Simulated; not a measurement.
# C3H3: geometry optimisation, by script

What geometry does C3H3 take? Wanted for C3H3: a geometry optimisation. SMILES: [CH2]C#C.

Computed with the Python package of the program. Level of theory: Hartree-Fock/def2-SVP.

### Step 1. Starting point

Bond lengths: C1–C2 1.463 Å, C2–C3 1.205 Å, C1–H4 1.109 Å, C1–H5 1.109 Å, C3–H6 1.058 Å. Angles: C1–C2–C3 180.0°, C2–C1–H4 109.5°, C2–C1–H5 109.5°, H4–C1–H5 109.5°, C2–C3–H6 180.0°.

No structure file is read: the coordinates are typed or built in the script.

### Step 2. The code

Contents of opt.py:

```python
# -*- coding: utf-8 -*-
'''Relax the C3H3 molecule.'''

import itertools

import dft as az
from ase import Atoms
from ase.data import atomic_numbers, covalent_radii
import numpy as np

atoms = Atoms(['C', 'C', 'C', 'H', 'H', 'H'], positions=[
    (-1.1126, -0.181, -0.4086),
    (0.3031, -0.114, -0.0455),
    (1.4695, -0.0589, 0.2536),
    (-1.7132, -0.4379, 0.4882),
    (-1.4404, 0.8024, -0.8039),
    (2.4936, -0.0106, 0.5162),
])
c3h3 = az.Crystal.molecule_from_ase(atoms)

calc = c3h3.calculation().basis(gaussian='def2-SVP').functional('hf').spin('collinear', total=1)
symbols = [site.symbol for site in c3h3.cartesian_sites]
start = np.array([site.position_ang for site in c3h3.cartesian_sites], dtype=float)
data = calc.relax(force_tolerance=0.005).run(threads=1).report
end = np.array(data['positions_ang'])

for key in ('converged', 'free_energy_ev', 'reference_energy_ev', 'n_frozen', 'n_occupied', 'n_virtual'):
    print(f'{key:22s} {data[key]}')

# pairs closer than 1.2 times the sum of covalent radii, before or after
radius = [covalent_radii[atomic_numbers[s]] for s in symbols]
span = lambda where, i, j: np.linalg.norm(where[i] - where[j])
bonded = [(i, j) for i, j in itertools.combinations(range(len(symbols)), 2) if min(span(start, i, j), span(end, i, j)) < 1.2 * (radius[i] + radius[j])]
print('pair        before    after (A)')
for i, j in bonded:
    print(f'{symbols[i]}{i}-{symbols[j]}{j}'.ljust(10), f'{span(start, i, j):8.4f} {span(end, i, j):8.4f}')
for first, second in list(itertools.combinations(bonded, 2)):
    shared = set(first) & set(second)
    if shared and symbols[(j := shared.pop())] != 'H':
        i, k = sorted((set(first) | set(second)) - {j})
        u, v = end[i] - end[j], end[k] - end[j]
        angle = np.degrees(np.arccos(np.clip(u @ v / np.linalg.norm(u) / np.linalg.norm(v), -1, 1)))
        print(f'final angle {symbols[i]}{i}-{symbols[j]}{j}-{symbols[k]}{k}: {angle:.2f} deg')
with open('c3h3_opt.xyz', 'w') as handle:
    handle.write(f'{len(symbols)}\nrelaxed C3H3\n')
    handle.writelines(f'{s:2s} {x:11.6f} {y:11.6f} {z:11.6f}\n' for s, (x, y, z) in zip(symbols, end))
```

### Step 3. What the engine is handed

The package turns the script's settings into the engine's input:

```yaml
crystal:
  periodic: [false, false, false]
  atoms:
    - { symbol: C, position_ang: [-1.1126, -0.181, -0.4086] }
    - { symbol: C, position_ang: [0.3031, -0.114, -0.0455] }
    - { symbol: C, position_ang: [1.4695, -0.0589, 0.2536] }
    - { symbol: H, position_ang: [-1.7132, -0.4379, 0.4882] }
    - { symbol: H, position_ang: [-1.4404, 0.8024, -0.8039] }
    - { symbol: H, position_ang: [2.4936, -0.0106, 0.5162] }
basis:
  gaussian:
    orbitals: def2-SVP
hamiltonian:
  xc: hf
magnetization:
  spin_polarized: true
  initial_magnetization: 1.0
relax:
  f_tol: 0.005
```

### Step 4. Running it

The run is started by

```sh
$ python opt.py
```

Without the output at hand: what should come out? Wanted: total energy; dipole moment; <S²> of the mean field; moves of the relaxation; energy gained; last largest force component.

**Answer**, as computed:

| quantity | value |
| --- | --- |
| total energy | -3133.8543 eV |
| dipole moment | 0.14 D |
| <S²> of the mean field (pure state) | 0.971 (0.75) |
| moves of the relaxation | 4 |
| energy gained | 0.548 eV |
| last largest force component | 0.0026 eV/Å |

In words: The relaxed geometry gives a rotational constant A of 9.6425 cm⁻¹ for the commonest isotopes; measured is 9.60847 cm⁻¹ (quoted in “Free Radicals in Superfluid Liquid Helium Nanodroplets: A Pyrolysis Source for the Production of Propargyl Radical”, 2006, arxiv:physics/0608086), a miss of +0.4 %. Ground-state constants hold zero-point motion. After 4 moves the largest shift is 0.314 Å, of atom 1 (C). Against the measured dipole moment of C3H3, 0.15 D (quoted in “Detection of the propargyl radical at lambda 3 mm”, 2021, arxiv:2112.05370), the calculated 0.14 D is off by -3.4 %. The mean field is spin-contaminated. Reading the output:
- The end point is the stationary point reached from this start; no frequency run checks that it is a minimum, and the basis set is modest.
- The run takes the species as open-shell (spin multiplicity 2), which needn't be its ground state.

**Sources of the measured values.**

Propargyl radical, C₃H₃: measured properties of the free and matrix-isolated molecule

Propargyl, H₂C–C≡CH, is a planar, resonance-stabilized radical whose unpaired electron is shared between the CH₂ carbon and the terminal acetylenic carbon. Its nearly linear carbon chain makes it a near-prolate top with one large and two small, nearly equal rotational constants.

For the gas-phase ground vibrational state, a combined fit to laboratory and interstellar rotational lines gives B = 9523.6746 ± 0.0041 MHz and C = 9206.8776 ± 0.0041 MHz (3σ) [1]. Earlier high-resolution infrared work gave A = 9.60847 ± 0.00018 cm⁻¹ and (B+C)/2 = 0.312386 ± 0.000012 cm⁻¹ (1σ), as quoted in [2]; the latter agrees with the rotational fit within its uncertainty.

The rotational fit also shows hyperfine coupling at both ends of the chain. The Fermi contact constants are −54.20 ± 0.12 MHz for the two equivalent methylenic hydrogens and −36.322 ± 0.025 MHz for the acetylenic one [1]. The dipolar components are T_aa = 17.400 ± 0.026 and T_bb = −17.220 ± 0.038 MHz for the acetylenic hydrogen, and T_aa = −14.122 ± 0.020 MHz for the methylenic ones (all 3σ) [1].

The dipole moment is small: Stark spectra in superfluid helium droplets, fitted with a rotational temperature of 0.37 K, give −0.150 ± 0.005 D, the magnitude being measured and the sign taken from ab initio calculation [2]. The equal magnitude adopted from earlier work in [1] appears to be the same determination.

The acetylenic C–H stretch has its band origin at 3322.292 ± 0.010 cm⁻¹ in the gas phase, quoted from earlier work, and at 3322.15 ± 0.01 cm⁻¹ in helium droplets [2]. In an argon matrix at 4 K, a band at 3309 cm⁻¹ is assigned to propargyl formed by pyrolysis of 2-cyclopentenone [4]; its lower position is probably a matrix shift. Earlier rare-gas matrix work also identified bands at 484 and 686 cm⁻¹ [2]. A harmonic calculation should place the C–H stretch roughly 130 cm⁻¹ above the observed fundamental.

The adiabatic ionization energy is 8.70 eV, from a strong band in the mass-selected threshold photoelectron spectrum of pyrolysis products, assigned with the help of a Franck–Condon simulation [3].

Sources

[1] "Detection of the propargyl radical at lambda 3 mm" (2021, arXiv:2112.05370)
[2] "Free Radicals in Superfluid Liquid Helium Nanodroplets: A Pyrolysis Source for the Production of Propargyl Radical" (2006, arXiv:physics/0608086)
[3] "Decomposition of Picolyl Radicals at High Temperature: A Mass Selective Threshold Photoelectron Spectroscopy Study" (2019, doi:10.1002/chem.201903937)
[4] "Thermal Decomposition of 2-Cyclopentenone" (2024, doi:10.1021/acs.jpca.4c05532)

From “Free Radicals in Superfluid Liquid Helium Nanodroplets: A Pyrolysis Source for the Production of Propargyl Radical”, 2006, arxiv:physics/0608086, for the gas of C3H3: rotational constant 9.60847 ± 0.00018 cm⁻¹.

From “Detection of the propargyl radical at lambda 3 mm”, 2021, arxiv:2112.05370, for the gas of C3H3: dipole moment 0.15 ± 0.005 D.

Run times: of two timed runs behind this (inputs of 6 atoms), the shorter took 4.5 s of wall time and the longer 5 s, on one thread of Arm Neoverse V1. The hosts were shared, and the program was a development build.
